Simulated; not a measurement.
According to PBEsol (plane waves, PAW), Tc in the hcp (Mg type) structure (P6_3/mmc) relaxes to a = 2.724 Å, c = 4.358 Å. Tc has 12 nearest neighbours from 2.69 Å (anticuboctahedral).

Electronic character: metallic (no gap).

An equation-of-state fit gives a bulk modulus of 327 GPa. The relaxed-ion elastic constants in GPa are C11 = 525, C12 = 244, C13 = 206, C33 = 580, C44 = 146. The elastic constants imply a Debye temperature near 496 K.

Measured, for comparison: B₀ (GPa) 303 [static lattice; 0 K; as given in Vázquez-Parga, Fernández-Martínez, Viñes, J. Chem. Theory Comput. (2023), doi:10.1021/acs.jctc.3c00612] against 327. The calculation is for a static lattice.

The cell was relaxed with PBEsol under the symmetry of its start. No spin polarisation was allowed. As this level gives no gap, shear constants depend on the k-mesh and smearing (Fermi–Dirac, 0.1 eV here). Axis ratios of metals converge slowly with the k-mesh, so a and c are less sure than the volume. Scalar-relativistic: spin–orbit coupling is off unless named, which matters more the heavier the elements.

Potentials: the later of the program's two PAW sets.
